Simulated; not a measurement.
# CHSi (doublet): PBE, r2SCAN, B97M-V over a scan of the scale of all distances, 6-31G, part 2 of 3

Gaussian basis; 6-31G, all electrons in the functionals. The steps go on from the part before.

## Step 16: r2SCAN, 1.986

in.yaml

```yaml
crystal:
  periodic: [false, false, false]
  atoms:
    - {symbol: Si, position_ang: [0.000000, 0.000000, 2.942143]}
    - {symbol: C, position_ang: [0.000000, 0.000000, -0.399205]}
    - {symbol: H, position_ang: [0.000000, 0.000000, -2.542939]}
basis:
  gaussian: {orbitals: 6-31G}
magnetization: {spin_polarized: true, initial_magnetization: 1}
hamiltonian: {xc: {name: r2SCAN}}
output: {forces: true}
```

On the command line:

```console
$ dft run in.yaml --threads 1 --pin off --events-out ev --progress --plain --max-ram 2393MiB
```

Standard output:

```text
Functional definition: r2SCAN
  name "r2SCAN"
  cite "Furness, Kaplan, Ning, Perdew & Sun, J. Phys. Chem. Lett. 11, 8208 (2020) doi:10.1021/acs.jpclett.0c02405"
  cite "Furness, Kaplan, Ning, Perdew & Sun, J. Phys. Chem. Lett. 11, 9248 (2020) doi:10.1021/acs.jpclett.0c03077"
  parent r2scan
  parameter k0 = 0.174
  parameter k1 = 0.065
  parameter a1 = 4.9479
  exchange = r2scan_x(k0 = k0, k1 = k1, a1 = a1)
  correlation = r2scan_c
299 factors; integrals over basis functions are off by at most 1.3e-4 eV
mean field evaluation 1: about -8894.7614 eV, gradient 3.6e1 eV
mean field evaluation 2: about -8706.1338 eV, gradient 6.5e1 eV
mean field evaluation 4: about -8900.6169 eV, gradient 2.6e1 eV
mean field evaluation 8: about -8910.3366 eV, gradient 2.2e1 eV
mean field evaluation 16: about -8915.9237 eV, gradient 1.2e-2 eV
mean field evaluation 32: about -8916.2221 eV, gradient 2.9e-5 eV
mean field evaluation 64: about -8916.2341 eV, gradient 2.3e-5 eV
mean field evaluation 96: about -8916.2198 eV, gradient 3.3e-3 eV
mean field evaluation 128: about -8916.2369 eV, gradient 4.8e-2 eV
mean field evaluation 160: about -8916.2872 eV, gradient 1.9e-1 eV
mean field evaluation 192: about -8916.1575 eV, gradient 2.0e0 eV
mean field evaluation 224: about -8916.2288 eV, gradient 3.4e-1 eV
mean field evaluation 256: about -8916.2690 eV, gradient 3.0e-1 eV
mean field -8916.29446871 eV, -327.6677780435 hartree, gradient 4.4e-6 eV, S^2 2.246792; 16 other end points of the search recorded, 0 dependent functions left out
the calculation of the forces begins
reference -8916.29447891 eV, -327.6677784185 hartree; 11, 10 occupied and 13, 14 virtual orbitals, 299 factors
Total energy: -8916.29447891 eV, -327.6677784185 hartree
Atom 0 at     0.000000     0.000000     2.942143 Å, force     0.000000     0.000000    -0.566395 eV/Å
Atom 1 at     0.000000     0.000000    -0.399205 Å, force    -0.000000    -0.000000    -0.990861 eV/Å
Atom 2 at     0.000000     0.000000    -2.542939 Å, force     0.000000     0.000000     1.557256 eV/Å
Dipole moment:     0.000000     0.000000     0.113935 e Å
```

It took 20 s on 1 thread of Arm Neoverse V1, shared host.

From the report: ⟨S²⟩ of the determinant 2.247 (pure doublet: 0.75). The determinant is far from a pure spin state, so its energy mixes those of several spin states (harmless only where they are near-degenerate, as at dissociation).

From 1.000: +7.726 eV.

## Step 17: r2SCAN, 2.390

in.yaml

```yaml
crystal:
  periodic: [false, false, false]
  atoms:
    - {symbol: Si, position_ang: [0.000000, 0.000000, 3.540646]}
    - {symbol: C, position_ang: [0.000000, 0.000000, -0.480412]}
    - {symbol: H, position_ang: [0.000000, 0.000000, -3.060233]}
basis:
  gaussian: {orbitals: 6-31G}
magnetization: {spin_polarized: true, initial_magnetization: 1}
hamiltonian: {xc: {name: r2SCAN}}
```

Launched as before.

Standard output, cut to the lines that bear on the results:

```text
Functional definition: r2SCAN
  name "r2SCAN"
  cite "Furness, Kaplan, Ning, Perdew & Sun, J. Phys. Chem. Lett. 11, 8208 (2020) doi:10.1021/acs.jpclett.0c02405"
  cite "Furness, Kaplan, Ning, Perdew & Sun, J. Phys. Chem. Lett. 11, 9248 (2020) doi:10.1021/acs.jpclett.0c03077"
  parent r2scan
[...]
299 factors; integrals over basis functions are off by at most 2.0e-4 eV
[...]
mean field -8915.68425320 eV, -327.6453530371 hartree, gradient 5.8e-6 eV, S^2 2.524903; 23 other end points of the search recorded, 0 dependent functions left out
reference -8915.68426454 eV, -327.6453534539 hartree; 11, 10 occupied and 13, 14 virtual orbitals, 299 factors
Total energy: -8915.68426454 eV, -327.6453534539 hartree
```

Run time: 30 s. Hardware: 1 thread of Arm Neoverse V1, shared host.

From the report: ⟨S²⟩ of the determinant 2.525 (pure doublet: 0.75). The determinant is far from a pure spin state, so its energy mixes those of several spin states (harmless only where they are near-degenerate, as at dissociation).

From 1.000: +8.336 eV.

## Step 18: B97M-V, 0.882

in.yaml

```yaml
crystal:
  periodic: [false, false, false]
  atoms:
    - {symbol: Si, position_ang: [0.000000, 0.000000, 1.306632]}
    - {symbol: C, position_ang: [0.000000, 0.000000, -0.177290]}
    - {symbol: H, position_ang: [0.000000, 0.000000, -1.129341]}
basis:
  gaussian: {orbitals: 6-31G}
magnetization: {spin_polarized: true, initial_magnetization: 1}
hamiltonian: {xc: {name: B97M-V}}
```

Launched as before.

Standard output, cut to the lines that bear on the results:

```text
Functional definition: B97M-V
  name "B97M-V"
  cite "Mardirossian & Head-Gordon, J. Chem. Phys. 142, 074111 (2015) doi:10.1063/1.4907719"
  cite "Becke, J. Chem. Phys. 107, 8554 (1997) doi:10.1063/1.475007"
  cite "Vydrov & Van Voorhis, J. Chem. Phys. 133, 244103 (2010) doi:10.1063/1.3521275"
  # Of w^i u^j: cxij and so on, Table III.
[...]
  gx(w, u) = cx00 + cx01*u + cx02*u^2 + (cx10 + cx11*u)*w
[...]
      + integral(e_c_pw_mod_opposite_spin*gos(b97_w_opposite, b97_u_opposite)) + vv10(b, c)
299 factors; integrals over basis functions are off by at most 2.3e-4 eV
[...]
mean field -8921.74301941 eV, -327.8680085886 hartree, gradient 1.8e-5 eV, S^2 0.753224; 7 other end points of the search recorded, 0 dependent functions left out
reference -8921.74305443 eV, -327.8680098756 hartree; 11, 10 occupied and 13, 14 virtual orbitals, 299 factors
Total energy: -8921.74305443 eV, -327.8680098756 hartree
```

It took 8.5 s on 1 thread of Arm Neoverse V1, shared host.

From the report: ⟨S²⟩ of the determinant 0.753 (pure doublet: 0.75).

## Step 19: B97M-V, 1.000

in.yaml

```yaml
crystal:
  periodic: [false, false, false]
  atoms:
    - {symbol: Si, position_ang: [0.000000, 0.000000, 1.481442]}
    - {symbol: C, position_ang: [0.000000, 0.000000, -0.201009]}
    - {symbol: H, position_ang: [0.000000, 0.000000, -1.280432]}
basis:
  gaussian: {orbitals: 6-31G}
magnetization: {spin_polarized: true, initial_magnetization: 1}
hamiltonian: {xc: {name: B97M-V}}
```

Launched as before.

Standard output, cut to the lines that bear on the results:

```text
Functional definition: B97M-V
  name "B97M-V"
  cite "Mardirossian & Head-Gordon, J. Chem. Phys. 142, 074111 (2015) doi:10.1063/1.4907719"
  cite "Becke, J. Chem. Phys. 107, 8554 (1997) doi:10.1063/1.475007"
  cite "Vydrov & Van Voorhis, J. Chem. Phys. 133, 244103 (2010) doi:10.1063/1.3521275"
  # Of w^i u^j: cxij and so on, Table III.
[...]
  gx(w, u) = cx00 + cx01*u + cx02*u^2 + (cx10 + cx11*u)*w
[...]
      + integral(e_c_pw_mod_opposite_spin*gos(b97_w_opposite, b97_u_opposite)) + vv10(b, c)
299 factors; integrals over basis functions are off by at most 2.4e-4 eV
[...]
mean field -8923.50045142 eV, -327.9325930238 hartree, gradient 4.3e-5 eV, S^2 0.756532; 1 other end points of the search recorded, 0 dependent functions left out
reference -8923.50048699 eV, -327.9325943311 hartree; 11, 10 occupied and 13, 14 virtual orbitals, 299 factors
Total energy: -8923.50048699 eV, -327.9325943311 hartree
```

Run time: 3.5 s. Hardware: 1 thread of Arm Neoverse V1, shared host.

From the report: ⟨S²⟩ of the determinant 0.757 (pure doublet: 0.75).

## Step 20: B97M-V, 1.130

in.yaml

```yaml
crystal:
  periodic: [false, false, false]
  atoms:
    - {symbol: Si, position_ang: [0.000000, 0.000000, 1.674029]}
    - {symbol: C, position_ang: [0.000000, 0.000000, -0.227141]}
    - {symbol: H, position_ang: [0.000000, 0.000000, -1.446889]}
basis:
  gaussian: {orbitals: 6-31G}
magnetization: {spin_polarized: true, initial_magnetization: 1}
hamiltonian: {xc: {name: B97M-V}}
```

Same command.

Standard output:

```text
Functional definition: B97M-V
  name "B97M-V"
  cite "Mardirossian & Head-Gordon, J. Chem. Phys. 142, 074111 (2015) doi:10.1063/1.4907719"
  cite "Becke, J. Chem. Phys. 107, 8554 (1997) doi:10.1063/1.475007"
  cite "Vydrov & Van Voorhis, J. Chem. Phys. 133, 244103 (2010) doi:10.1063/1.3521275"
  # Of w^i u^j: cxij and so on, Table III.
  parameter cx00 = 1.000
  parameter cx01 = 1.308
  parameter cx02 = 1.901
  parameter cx10 = 0.416
  parameter cx11 = 3.070
  parameter css00 = 1.000
  parameter css02 = -1.855
  parameter css10 = -5.668
  parameter css32 = -20.497
  parameter css42 = -20.364
  parameter cos00 = 1.000
  parameter cos01 = 1.573
  parameter cos03 = -6.298
  parameter cos10 = 2.535
  parameter cos32 = -6.427
  parameter b = 6.0
  parameter c = 0.01
  gx(w, u) = cx00 + cx01*u + cx02*u^2 + (cx10 + cx11*u)*w
  gss(w, u) = css00 + css02*u^2 + css10*w + (css32*w^3 + css42*w^4)*u^2
  gos(w, u) = cos00 + cos01*u + cos03*u^3 + cos10*w + cos32*w^3*u^2
  exchange = spin_sum(e_x_unif_s*gx(b97_w, b97_u_x))
  correlation = spin_sum(e_c_pw_mod_same_spin*gss(b97_w, b97_u_same))
      + integral(e_c_pw_mod_opposite_spin*gos(b97_w_opposite, b97_u_opposite)) + vv10(b, c)
299 factors; integrals over basis functions are off by at most 2.7e-4 eV
mean field evaluation 1: about -8918.4983 eV, gradient 2.6e1 eV
mean field evaluation 2: about -8889.3970 eV, gradient 5.4e1 eV
mean field evaluation 4: about -8922.8427 eV, gradient 3.0e0 eV
mean field evaluation 8: about -8922.9124 eV, gradient 7.6e-2 eV
mean field evaluation 16: about -8922.9130 eV, gradient 3.0e-5 eV
mean field evaluation 32: about -8922.9130 eV, gradient 3.0e-5 eV
mean field -8922.91298598 eV, -327.9110040672 hartree, gradient 3.0e-5 eV, S^2 0.776111; 3 other end points of the search recorded, 0 dependent functions left out
reference -8922.91302215 eV, -327.9110053964 hartree; 11, 10 occupied and 13, 14 virtual orbitals, 299 factors
Total energy: -8922.91302215 eV, -327.9110053964 hartree
```

Wall time 3.8 s (1 thread of Arm Neoverse V1, shared host).

From the report: ⟨S²⟩ of the determinant 0.776 (pure doublet: 0.75).

From 1.000: +0.587 eV.

## Step 21: B97M-V, 1.299

in.yaml

```yaml
crystal:
  periodic: [false, false, false]
  atoms:
    - {symbol: Si, position_ang: [0.000000, 0.000000, 1.924393]}
    - {symbol: C, position_ang: [0.000000, 0.000000, -0.261111]}
    - {symbol: H, position_ang: [0.000000, 0.000000, -1.663282]}
basis:
  gaussian: {orbitals: 6-31G}
magnetization: {spin_polarized: true, initial_magnetization: 1}
hamiltonian: {xc: {name: B97M-V}}
```

Same command.

Standard output:

```text
Functional definition: B97M-V
  name "B97M-V"
  cite "Mardirossian & Head-Gordon, J. Chem. Phys. 142, 074111 (2015) doi:10.1063/1.4907719"
  cite "Becke, J. Chem. Phys. 107, 8554 (1997) doi:10.1063/1.475007"
  cite "Vydrov & Van Voorhis, J. Chem. Phys. 133, 244103 (2010) doi:10.1063/1.3521275"
  # Of w^i u^j: cxij and so on, Table III.
  parameter cx00 = 1.000
  parameter cx01 = 1.308
  parameter cx02 = 1.901
  parameter cx10 = 0.416
  parameter cx11 = 3.070
  parameter css00 = 1.000
  parameter css02 = -1.855
  parameter css10 = -5.668
  parameter css32 = -20.497
  parameter css42 = -20.364
  parameter cos00 = 1.000
  parameter cos01 = 1.573
  parameter cos03 = -6.298
  parameter cos10 = 2.535
  parameter cos32 = -6.427
  parameter b = 6.0
  parameter c = 0.01
  gx(w, u) = cx00 + cx01*u + cx02*u^2 + (cx10 + cx11*u)*w
  gss(w, u) = css00 + css02*u^2 + css10*w + (css32*w^3 + css42*w^4)*u^2
  gos(w, u) = cos00 + cos01*u + cos03*u^3 + cos10*w + cos32*w^3*u^2
  exchange = spin_sum(e_x_unif_s*gx(b97_w, b97_u_x))
  correlation = spin_sum(e_c_pw_mod_same_spin*gss(b97_w, b97_u_same))
      + integral(e_c_pw_mod_opposite_spin*gos(b97_w_opposite, b97_u_opposite)) + vv10(b, c)
299 factors; integrals over basis functions are off by at most 3.0e-4 eV
mean field evaluation 1: about -8914.9078 eV, gradient 2.8e1 eV
mean field evaluation 2: about -8848.6477 eV, gradient 6.9e1 eV
mean field evaluation 4: about -8919.4195 eV, gradient 1.2e1 eV
mean field evaluation 8: about -8920.9260 eV, gradient 2.9e-1 eV
mean field evaluation 16: about -8920.9533 eV, gradient 6.6e-4 eV
mean field evaluation 32: about -8920.9533 eV, gradient 1.1e-5 eV
mean field -8920.95327184 eV, -327.8389859009 hartree, gradient 4.7e-5 eV, S^2 1.095092; 4 other end points of the search recorded, 0 dependent functions left out
reference -8920.95330869 eV, -327.8389872552 hartree; 11, 10 occupied and 13, 14 virtual orbitals, 299 factors
Total energy: -8920.95330869 eV, -327.8389872552 hartree
```

Wall time 4.8 s (1 thread of Arm Neoverse V1, shared host).

From the report: ⟨S²⟩ of the determinant 1.095 (pure doublet: 0.75).

From 1.000: +2.547 eV.

## Step 22: B97M-V, 1.479

in.yaml

```yaml
crystal:
  periodic: [false, false, false]
  atoms:
    - {symbol: Si, position_ang: [0.000000, 0.000000, 2.191052]}
    - {symbol: C, position_ang: [0.000000, 0.000000, -0.297293]}
    - {symbol: H, position_ang: [0.000000, 0.000000, -1.893759]}
basis:
  gaussian: {orbitals: 6-31G}
magnetization: {spin_polarized: true, initial_magnetization: 1}
hamiltonian: {xc: {name: B97M-V}}
```

The command is unchanged.

Standard output:

```text
Functional definition: B97M-V
  name "B97M-V"
  cite "Mardirossian & Head-Gordon, J. Chem. Phys. 142, 074111 (2015) doi:10.1063/1.4907719"
  cite "Becke, J. Chem. Phys. 107, 8554 (1997) doi:10.1063/1.475007"
  cite "Vydrov & Van Voorhis, J. Chem. Phys. 133, 244103 (2010) doi:10.1063/1.3521275"
  # Of w^i u^j: cxij and so on, Table III.
  parameter cx00 = 1.000
  parameter cx01 = 1.308
  parameter cx02 = 1.901
  parameter cx10 = 0.416
  parameter cx11 = 3.070
  parameter css00 = 1.000
  parameter css02 = -1.855
  parameter css10 = -5.668
  parameter css32 = -20.497
  parameter css42 = -20.364
  parameter cos00 = 1.000
  parameter cos01 = 1.573
  parameter cos03 = -6.298
  parameter cos10 = 2.535
  parameter cos32 = -6.427
  parameter b = 6.0
  parameter c = 0.01
  gx(w, u) = cx00 + cx01*u + cx02*u^2 + (cx10 + cx11*u)*w
  gss(w, u) = css00 + css02*u^2 + css10*w + (css32*w^3 + css42*w^4)*u^2
  gos(w, u) = cos00 + cos01*u + cos03*u^3 + cos10*w + cos32*w^3*u^2
  exchange = spin_sum(e_x_unif_s*gx(b97_w, b97_u_x))
  correlation = spin_sum(e_c_pw_mod_same_spin*gss(b97_w, b97_u_same))
      + integral(e_c_pw_mod_opposite_spin*gos(b97_w_opposite, b97_u_opposite)) + vv10(b, c)
299 factors; integrals over basis functions are off by at most 3.3e-4 eV
mean field evaluation 1: about -8909.6056 eV, gradient 3.2e1 eV
mean field evaluation 2: about -8808.7715 eV, gradient 7.0e1 eV
mean field evaluation 4: about -8916.4682 eV, gradient 1.4e1 eV
mean field evaluation 8: about -8918.9460 eV, gradient 1.0e0 eV
mean field evaluation 16: about -8918.9741 eV, gradient 1.2e-3 eV
mean field evaluation 32: about -8918.7476 eV, gradient 2.8e-2 eV
mean field evaluation 64: about -8918.0370 eV, gradient 3.5e0 eV
mean field evaluation 96: about -8916.4838 eV, gradient 6.6e0 eV
mean field evaluation 128: about -8918.0612 eV, gradient 5.9e-1 eV
mean field evaluation 160: about -8917.3396 eV, gradient 1.8e-1 eV
mean field -8918.97412791 eV, -327.7662537028 hartree, gradient 6.7e-5 eV, S^2 1.443722; 10 other end points of the search recorded, 0 dependent functions left out
reference -8918.97416561 eV, -327.7662550883 hartree; 11, 10 occupied and 13, 14 virtual orbitals, 299 factors
Total energy: -8918.97416561 eV, -327.7662550883 hartree
```

Run time: 17 s. Hardware: 1 thread of Arm Neoverse V1, shared host.

From the report: ⟨S²⟩ of the determinant 1.444 (pure doublet: 0.75). The determinant is far from a pure spin state, so its energy mixes those of several spin states (harmless only where they are near-degenerate, as at dissociation).

From 1.000: +4.526 eV.

## Step 23: B97M-V, 1.751

in.yaml

```yaml
crystal:
  periodic: [false, false, false]
  atoms:
    - {symbol: Si, position_ang: [0.000000, 0.000000, 2.594004]}
    - {symbol: C, position_ang: [0.000000, 0.000000, -0.351967]}
    - {symbol: H, position_ang: [0.000000, 0.000000, -2.242037]}
basis:
  gaussian: {orbitals: 6-31G}
magnetization: {spin_polarized: true, initial_magnetization: 1}
hamiltonian: {xc: {name: B97M-V}}
```

Launched as before.

Standard output:

```text
Functional definition: B97M-V
  name "B97M-V"
  cite "Mardirossian & Head-Gordon, J. Chem. Phys. 142, 074111 (2015) doi:10.1063/1.4907719"
  cite "Becke, J. Chem. Phys. 107, 8554 (1997) doi:10.1063/1.475007"
  cite "Vydrov & Van Voorhis, J. Chem. Phys. 133, 244103 (2010) doi:10.1063/1.3521275"
  # Of w^i u^j: cxij and so on, Table III.
  parameter cx00 = 1.000
  parameter cx01 = 1.308
  parameter cx02 = 1.901
  parameter cx10 = 0.416
  parameter cx11 = 3.070
  parameter css00 = 1.000
  parameter css02 = -1.855
  parameter css10 = -5.668
  parameter css32 = -20.497
  parameter css42 = -20.364
  parameter cos00 = 1.000
  parameter cos01 = 1.573
  parameter cos03 = -6.298
  parameter cos10 = 2.535
  parameter cos32 = -6.427
  parameter b = 6.0
  parameter c = 0.01
  gx(w, u) = cx00 + cx01*u + cx02*u^2 + (cx10 + cx11*u)*w
  gss(w, u) = css00 + css02*u^2 + css10*w + (css32*w^3 + css42*w^4)*u^2
  gos(w, u) = cos00 + cos01*u + cos03*u^3 + cos10*w + cos32*w^3*u^2
  exchange = spin_sum(e_x_unif_s*gx(b97_w, b97_u_x))
  correlation = spin_sum(e_c_pw_mod_same_spin*gss(b97_w, b97_u_same))
      + integral(e_c_pw_mod_opposite_spin*gos(b97_w_opposite, b97_u_opposite)) + vv10(b, c)
299 factors; integrals over basis functions are off by at most 2.0e-4 eV
mean field evaluation 1: about -8901.1135 eV, gradient 3.5e1 eV
mean field evaluation 2: about -8777.9753 eV, gradient 6.6e1 eV
mean field evaluation 4: about -8911.8373 eV, gradient 1.5e1 eV
mean field evaluation 8: about -8916.6005 eV, gradient 4.3e0 eV
mean field evaluation 16: about -8916.8173 eV, gradient 3.5e-4 eV
mean field evaluation 32: about -8916.7355 eV, gradient 1.9e-3 eV
mean field evaluation 64: about -8916.7355 eV, gradient 2.0e-2 eV
mean field evaluation 96: about -8916.6701 eV, gradient 1.7e0 eV
mean field evaluation 128: about -8916.6712 eV, gradient 1.0e0 eV
mean field evaluation 160: about -8916.7069 eV, gradient 2.3e0 eV
mean field evaluation 192: about -8916.1801 eV, gradient 2.4e0 eV
mean field -8916.81734345 eV, -327.6869933359 hartree, gradient 1.3e-5 eV, S^2 1.694960; 16 other end points of the search recorded, 0 dependent functions left out
reference -8916.81738351 eV, -327.6869948082 hartree; 11, 10 occupied and 13, 14 virtual orbitals, 299 factors
Total energy: -8916.81738351 eV, -327.6869948082 hartree
```

Wall time 19 s (1 thread of Arm Neoverse V1, shared host).

From the report: ⟨S²⟩ of the determinant 1.695 (pure doublet: 0.75). The determinant is far from a pure spin state, so its energy mixes those of several spin states (harmless only where they are near-degenerate, as at dissociation).

From 1.000: +6.683 eV.

## Step 24: B97M-V, 1.986

in.yaml

```yaml
crystal:
  periodic: [false, false, false]
  atoms:
    - {symbol: Si, position_ang: [0.000000, 0.000000, 2.942143]}
    - {symbol: C, position_ang: [0.000000, 0.000000, -0.399205]}
    - {symbol: H, position_ang: [0.000000, 0.000000, -2.542939]}
basis:
  gaussian: {orbitals: 6-31G}
magnetization: {spin_polarized: true, initial_magnetization: 1}
hamiltonian: {xc: {name: B97M-V}}
```

The command is unchanged.

Standard output:

```text
Functional definition: B97M-V
  name "B97M-V"
  cite "Mardirossian & Head-Gordon, J. Chem. Phys. 142, 074111 (2015) doi:10.1063/1.4907719"
  cite "Becke, J. Chem. Phys. 107, 8554 (1997) doi:10.1063/1.475007"
  cite "Vydrov & Van Voorhis, J. Chem. Phys. 133, 244103 (2010) doi:10.1063/1.3521275"
  # Of w^i u^j: cxij and so on, Table III.
  parameter cx00 = 1.000
  parameter cx01 = 1.308
  parameter cx02 = 1.901
  parameter cx10 = 0.416
  parameter cx11 = 3.070
  parameter css00 = 1.000
  parameter css02 = -1.855
  parameter css10 = -5.668
  parameter css32 = -20.497
  parameter css42 = -20.364
  parameter cos00 = 1.000
  parameter cos01 = 1.573
  parameter cos03 = -6.298
  parameter cos10 = 2.535
  parameter cos32 = -6.427
  parameter b = 6.0
  parameter c = 0.01
  gx(w, u) = cx00 + cx01*u + cx02*u^2 + (cx10 + cx11*u)*w
  gss(w, u) = css00 + css02*u^2 + css10*w + (css32*w^3 + css42*w^4)*u^2
  gos(w, u) = cos00 + cos01*u + cos03*u^3 + cos10*w + cos32*w^3*u^2
  exchange = spin_sum(e_x_unif_s*gx(b97_w, b97_u_x))
  correlation = spin_sum(e_c_pw_mod_same_spin*gss(b97_w, b97_u_same))
      + integral(e_c_pw_mod_opposite_spin*gos(b97_w_opposite, b97_u_opposite)) + vv10(b, c)
299 factors; integrals over basis functions are off by at most 1.3e-4 eV
mean field evaluation 1: about -8895.4783 eV, gradient 3.3e1 eV
mean field evaluation 2: about -8705.2521 eV, gradient 6.1e1 eV
mean field evaluation 4: about -8903.7581 eV, gradient 2.1e1 eV
mean field evaluation 8: about -8912.1727 eV, gradient 1.7e1 eV
mean field evaluation 16: about -8915.7018 eV, gradient 2.2e-2 eV
mean field evaluation 32: about -8915.6763 eV, gradient 2.2e-3 eV
mean field evaluation 64: about -8915.5527 eV, gradient 2.6e-1 eV
mean field evaluation 96: about -8915.6780 eV, gradient 4.5e-2 eV
mean field evaluation 128: about -8915.6823 eV, gradient 1.2e-1 eV
mean field evaluation 160: about -8913.1847 eV, gradient 4.1e0 eV
mean field evaluation 192: about -8915.6812 eV, gradient 5.2e-1 eV
mean field evaluation 224: about -8911.9025 eV, gradient 1.1e1 eV
mean field evaluation 256: about -8915.7262 eV, gradient 1.8e-1 eV
mean field -8915.72890480 eV, -327.6469939532 hartree, gradient 2.5e-6 eV, S^2 2.040012; 18 other end points of the search recorded, 0 dependent functions left out
reference -8915.72895016 eV, -327.6469956202 hartree; 11, 10 occupied and 13, 14 virtual orbitals, 299 factors
Total energy: -8915.72895016 eV, -327.6469956202 hartree
```

It took 32 s on 1 thread of Arm Neoverse V1, shared host.

From the report: ⟨S²⟩ of the determinant 2.040 (pure doublet: 0.75). The determinant is far from a pure spin state, so its energy mixes those of several spin states (harmless only where they are near-degenerate, as at dissociation).

From 1.000: +7.772 eV.

[end of part 2 of 3]
